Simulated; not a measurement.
# C2H3NS: one molecule under many settings

Aim: run C2H3NS under a spread of inputs, and see what each costs and gives.

The runs use an electronic-structure code, Gaussian basis; the settings change from run to run.

## 1. The molecule

An earlier PBE0-D4 in a triple-zeta def2 set relaxation fixed the geometry.

SMILES `CN=C=S`, 7 atoms, charge 0, spin multiplicity 1.

Atoms are counted from 1 here; the program's logs count them from 0.

Bond lengths: C1–N2 1.410 Å, C1–H5 1.093 Å, C1–H6 1.092 Å, C1–H7 1.092 Å, N2–C3 1.179 Å, C3–S4 1.578 Å. Angles: N2–C1–H5 110.7°, N2–C1–H6 110.1°, N2–C1–H7 110.1°, H5–C1–H6 108.9°, H5–C1–H7 108.9°, H6–C1–H7 108.2°, C1–N2–C3 156.4°, N2–C3–S4 176.8°.

Coordinates:

```mol
C2H3NS
  3D, bonds by distance, orders not assigned

  7  6  0  0  0  0  0  0  0  0999 V2000
    0.0905    0.9801   -0.0336 C   0  0
   -0.2920   -0.3722   -0.1463 N   0  0
   -0.2042   -1.5370    0.0150 C   0  0
   -0.1623   -3.1051    0.1855 S   0  0
    0.9324    1.0876    0.6554 H   0  0
   -0.7464    1.5764    0.3355 H   0  0
    0.3819    1.3702   -1.0115 H   0  0
  1  2  8  0
  2  3  8  0
  3  4  8  0
  1  5  8  0
  1  6  8  0
  1  7  8  0
M  END
```

## 2. wB97X-V/aug-cc-pVTZ

This run has atoms shaken by 0.08 Å, finite nuclei.

File in.yaml:

```yaml
crystal:
  periodic: [false, false, false]
  atoms:
    - {symbol: C, position_ang: [0.107247, 1.177657, -0.166372]}
    - {symbol: N, position_ang: [-0.439581, -0.395505, -0.041149]}
    - {symbol: C, position_ang: [-0.394266, -1.479647, -0.006405]}
    - {symbol: S, position_ang: [-0.089113, -3.077272, 0.089451]}
    - {symbol: H, position_ang: [0.861954, 1.201641, 0.826175]}
    - {symbol: H, position_ang: [-0.825011, 1.567486, 0.182986]}
    - {symbol: H, position_ang: [0.331144, 1.449170, -0.982463]}
basis:
  gaussian: {orbitals: aug-cc-pVTZ, nuclear_model: gaussian}
hamiltonian: {xc: {name: wB97X-V}}
output: {forces: true}
```

Command:

```sh
> dft run in.yaml --threads 2 --pin off --events-out ev --progress --plain --max-ram 22528MiB --backend cpu
```

The log of the run:

```text
Functional definition: wB97X-V
  name "wB97X-V"
  cite "Mardirossian & Head-Gordon, Phys. Chem. Chem. Phys. 16, 9904 (2014) doi:10.1039/C3CP54374A"
  cite "Becke, J. Chem. Phys. 107, 8554 (1997) doi:10.1063/1.475007"
  cite "Vydrov & Van Voorhis, J. Chem. Phys. 133, 244103 (2010) doi:10.1063/1.3521275"
  parameter omega = 0.3/bohr
  parameter cx = 0.167
  parameter cx1 = 0.603
  parameter cx2 = 1.194
  parameter css0 = 0.556
  parameter css1 = -0.257
  parameter cos0 = 1.219
  parameter cos1 = -1.850
  parameter b = 6.0
  parameter c = 0.01
  exchange = spin_sum(e_x_unif_sr(omega)*poly(b97_u_x, 1 - cx, cx1, cx2)) + cx*exact_x_sr(omega) + exact_x_lr(omega)
  correlation = spin_sum(e_c_pw_same_spin*poly(b97_u_same, css0, css1))
      + integral(e_c_pw_opposite_spin*poly(b97_u_opposite, cos0, cos1)) + vv10(b, c)
1137 factors; their error is unknown
373 factors; integrals over basis functions are off by at most 4.3e-5 eV
mean field evaluation 1: about -14440.6735 eV, gradient 4.0e1 eV
mean field evaluation 2: about -14440.7842 eV, gradient 3.9e1 eV
mean field evaluation 4: about -14443.7290 eV, gradient 1.4e0 eV
mean field evaluation 8: about -14443.7390 eV, gradient 4.8e-2 eV
mean field evaluation 16: about -14443.7414 eV, gradient 1.1e-4 eV
mean field -14443.74144878 eV, -530.7977079232 hartree, gradient 4.1e-5 eV, S^2 0.000000; 0 other end points of the search recorded, 0 dependent functions left out
the calculation of the forces begins
reference -14443.74144593 eV, -530.7977078185 hartree; 19, 19 occupied and 238, 238 virtual orbitals, 1137 factors
Total energy: -14443.74144593 eV, -530.7977078185 hartree
Atom 0 at     0.107247     1.177657    -0.166372 Å, force    -3.603339    -7.561733    15.970521 eV/Å
Atom 1 at    -0.439581    -0.395505    -0.041149 Å, force     0.735372    15.856969    -1.585188 eV/Å
Atom 2 at    -0.394266    -1.479647    -0.006405 Å, force     1.715763   -13.194564     0.543458 eV/Å
Atom 3 at    -0.089113    -3.077272     0.089451 Å, force    -0.577855     0.492618    -0.062472 eV/Å
Atom 4 at     0.861954     1.201641     0.826175 Å, force    -1.693875     0.203181    -3.411010 eV/Å
Atom 5 at    -0.825011     1.567486     0.182986 Å, force    -0.268276     1.162595     0.031873 eV/Å
Atom 6 at     0.331144     1.449170    -0.982463 Å, force     3.692209     3.040934   -11.487182 eV/Å
Dipole moment:     0.103973     1.249186    -0.053686 e Å
```

It took 14 s on 2 threads of AMD EPYC 7R13, shared host; peak memory 0.9 GiB.

Largest force 18.034 eV/Å, dipole 6.03 D.

## 3. PBE-QIDH/cc-pVDZ

Set apart from the defaults: atoms shaken by 0.03 Å, relativity set to none, the search for lower states set to off.

File in.yaml:

```yaml
crystal:
  periodic: [false, false, false]
  atoms:
    - {symbol: C, position_ang: [0.071799, 0.994724, -0.026613]}
    - {symbol: N, position_ang: [-0.314005, -0.354350, -0.161790]}
    - {symbol: C, position_ang: [-0.204912, -1.509087, 0.012394]}
    - {symbol: S, position_ang: [-0.172394, -3.064549, 0.168776]}
    - {symbol: H, position_ang: [0.943009, 1.106483, 0.659988]}
    - {symbol: H, position_ang: [-0.768223, 1.542757, 0.357153]}
    - {symbol: H, position_ang: [0.359688, 1.401340, -0.976589]}
basis:
  gaussian: {orbitals: cc-pVDZ}
hamiltonian: {xc: {name: PBE-QIDH}, pseudopotentials: {relativity: none}}
scf: {lower_state_search: off}
```

Launched as before.

The log of the run:

```text
Functional definition: PBE-QIDH
  name "PBE-QIDH"
  cite "Brémond, Sancho-García, Pérez-Jiménez & Adamo, J. Chem. Phys. 141, 031101 (2014) doi:10.1063/1.4890314"
  cite "Perdew, Burke & Ernzerhof, Phys. Rev. Lett. 77, 3865 (1996) doi:10.1103/PhysRevLett.77.3865"
  parameter a = 3^(-1/3)
  parameter c = 1/3
  exchange = (1 - a)*pbe_x + a*exact_x
  correlation = (1 - c)*pbe_c + c*(mp2_os + mp2_ss)
these checks for a lower state are left out or cut short: stability, starts, cluster_reference, orbital_swaps, neighbouring_geometries, increment
722 factors; integrals over basis functions are off by at most 1.0e-3 eV
mean field evaluation 1: about -14428.4242 eV, gradient 2.4e1 eV
mean field evaluation 2: about -14428.5386 eV, gradient 2.4e1 eV
mean field evaluation 4: about -14429.8287 eV, gradient 4.7e0 eV
mean field evaluation 8: about -14429.8811 eV, gradient 6.9e-2 eV
mean field evaluation 16: about -14429.8811 eV, gradient 3.8e-5 eV
mean field -14429.88113999 eV, -530.2883509698 hartree, gradient 8.2e-6 eV, S^2 0.000000; 0 other end points of the search recorded, 0 dependent functions left out
8 core orbitals not correlated: weight in the atoms' cores, before any rotation towards them, 1.000 or more for the frozen orbitals, at most 0.000 for the correlated occupied ones
reference -14429.88114922 eV, -530.2883513092 hartree; 11, 11 occupied and 56, 56 virtual orbitals, 722 factors
second order -17.38763484 eV of doubles, -0.00000000 eV of singles
Total energy: -14435.67702750 eV, -530.5013459074 hartree
Checks for a lower state left out: stability, starts, cluster_reference, orbital_swaps, neighbouring_geometries, increment
```

It took 1 s on 2 threads of AMD EPYC 7R13, shared host.

## 4. B3LYP/def2-TZVPD

Options: a grid of angular degree 23, D3(BJ) dispersion, the search for lower states set to off.

File in.yaml:

```yaml
crystal:
  periodic: [false, false, false]
  atoms:
    - {symbol: C, position_ang: [0.090523, 0.980136, -0.033645]}
    - {symbol: N, position_ang: [-0.292005, -0.372199, -0.146276]}
    - {symbol: C, position_ang: [-0.204154, -1.537017, 0.015041]}
    - {symbol: S, position_ang: [-0.162303, -3.105142, 0.185513]}
    - {symbol: H, position_ang: [0.932386, 1.087593, 0.655351]}
    - {symbol: H, position_ang: [-0.746360, 1.576391, 0.335502]}
    - {symbol: H, position_ang: [0.381923, 1.370237, -1.011495]}
basis:
  gaussian: {orbitals: def2-TZVPD, final_grid: {core_spheres: 8, valence_spheres: 7, degree: 23}}
hamiltonian: {xc: {name: B3LYP}, dispersion: d3bj}
scf: {lower_state_search: off}
output: {forces: true}
```

Launched as before.

The log of the run:

```text
Functional definition: B3LYP
  name "B3LYP"
  cite "Stephens, Devlin, Chabalowski & Frisch, J. Phys. Chem. 98, 11623 (1994) doi:10.1021/j100096a001"
  cite "Becke, Phys. Rev. A 38, 3098 (1988) doi:10.1103/PhysRevA.38.3098"
  cite "Lee, Yang & Parr, Phys. Rev. B 37, 785 (1988) doi:10.1103/PhysRevB.37.785"
  cite "Vosko, Wilk & Nusair, Can. J. Phys. 58, 1200 (1980) doi:10.1139/p80-159"
  parameter a0 = 0.2
  parameter ax = 0.72
  parameter ac = 0.81
  exchange = (1 - a0 - ax)*slater_x + ax*b88_x + a0*exact_x
  correlation = (1 - ac)*vwn_rpa_c + ac*lyp_c
these checks for a lower state are left out or cut short: stability, starts, cluster_reference, orbital_swaps, neighbouring_geometries, increment
976 factors; their error is unknown
mean field evaluation 1: about -14441.2712 eV, gradient 6.4e1 eV
mean field evaluation 2: about -14413.1471 eV, gradient 1.2e2 eV
mean field evaluation 4: about -14449.9128 eV, gradient 1.1e1 eV
mean field evaluation 8: about -14450.1669 eV, gradient 2.4e-1 eV
mean field evaluation 16: about -14450.1850 eV, gradient 7.3e-5 eV
mean field -14450.18497723 eV, -531.0345032259 hartree, gradient 1.6e-6 eV, S^2 0.000000; 0 other end points of the search recorded, 0 dependent functions left out
the calculation of the forces begins
reference -14450.18521674 eV, -531.0345120278 hartree; 19, 19 occupied and 165, 165 virtual orbitals, 976 factors
Total energy: -14450.40096853 eV, -531.0424407600 hartree
Atom 0 at     0.090523     0.980136    -0.033645 Å, force     0.085612     0.282197     0.024841 eV/Å
Atom 1 at    -0.292005    -0.372199    -0.146276 Å, force    -0.116523    -0.096821    -0.063517 eV/Å
Atom 2 at    -0.204154    -1.537017     0.015041 Å, force     0.011073     0.074919    -0.000250 eV/Å
Atom 3 at    -0.162303    -3.105142     0.185513 Å, force     0.012405    -0.260115     0.032075 eV/Å
Atom 4 at     0.932386     1.087593     0.655351 Å, force    -0.016590     0.007207    -0.013664 eV/Å
Atom 5 at    -0.746360     1.576391     0.335502 Å, force     0.028466    -0.006956    -0.008037 eV/Å
Atom 6 at     0.381923     1.370237    -1.011495 Å, force    -0.004443    -0.000431     0.028552 eV/Å
Dipole moment:     0.102127     0.732962    -0.004730 e Å
Checks for a lower state left out: stability, starts, cluster_reference, orbital_swaps, neighbouring_geometries, increment
```

It took 2.7 s on 2 threads of AMD EPYC 7R13, shared host; peak memory 0.41 GiB.

Largest force 0.296 eV/Å, dipole 3.55 D.

## 5. r2SCANh/pcseg-2

Set apart from the defaults: atoms shaken by 0.15 Å, a grid of angular degree 11, D3(BJ) dispersion.

File in.yaml:

```yaml
crystal:
  periodic: [false, false, false]
  atoms:
    - {symbol: C, position_ang: [0.154791, 0.861275, 0.157545]}
    - {symbol: N, position_ang: [-0.449752, -0.523601, 0.136616]}
    - {symbol: C, position_ang: [-0.588598, -1.450968, -0.248262]}
    - {symbol: S, position_ang: [-0.146431, -3.085678, 0.184632]}
    - {symbol: H, position_ang: [0.825918, 1.116232, 0.584081]}
    - {symbol: H, position_ang: [-0.600374, 1.663087, 0.409673]}
    - {symbol: H, position_ang: [0.385082, 1.229368, -0.934651]}
basis:
  gaussian: {orbitals: pcseg-2, final_grid: {core_spheres: 5, valence_spheres: 4, degree: 11}}
hamiltonian: {xc: {name: r2SCANh}, dispersion: d3bj}
```

The command is unchanged.

The log of the run:

```text
Warning: the engine holds no damping parameters fitted to this dispersion correction and functional, so the run takes those fitted to r2scanh beside the three-body term, which d3bj leaves out (hamiltonian.dispersion, under Limitations)
Functional definition: r2SCANh
  name "r2SCANh"
  cite "Bursch, Neugebauer, Ehlert & Grimme, J. Chem. Phys. 156, 134105 (2022) doi:10.1063/5.0086040"
  cite "Furness, Kaplan, Ning, Perdew & Sun, J. Phys. Chem. Lett. 11, 8208 (2020) doi:10.1021/acs.jpclett.0c02405"
  cite "Furness, Kaplan, Ning, Perdew & Sun, J. Phys. Chem. Lett. 11, 9248 (2020) doi:10.1021/acs.jpclett.0c03077"
  parent r2scan
  parameter a = 0.1
  parameter k0 = 0.174
  parameter k1 = 0.065
  parameter a1 = 4.9479
  exchange = (1 - a)*r2scan_x(k0 = k0, k1 = k1, a1 = a1) + a*exact_x
  correlation = r2scan_c
878 factors; their error is unknown
mean field evaluation 1: about -14431.7492 eV, gradient 6.5e1 eV
mean field evaluation 2: about -14419.3923 eV, gradient 9.2e1 eV
mean field evaluation 4: about -14440.4021 eV, gradient 7.0e0 eV
mean field evaluation 8: about -14440.5091 eV, gradient 5.3e-2 eV
mean field evaluation 16: about -14440.4984 eV, gradient 6.4e-4 eV
mean field -14440.49838514 eV, -530.6785275327 hartree, gradient 3.9e-5 eV, S^2 0.000000; 0 other end points of the search recorded, 0 dependent functions left out
reference -14440.49839385 eV, -530.6785278525 hartree; 19, 19 occupied and 147, 147 virtual orbitals, 878 factors
Total energy: -14440.53483547 eV, -530.6798670574 hartree
```

It took 2.5 s on 2 threads of AMD EPYC 7R13, shared host; peak memory 0.34 GiB.

(Continued in part 2 of 2.)
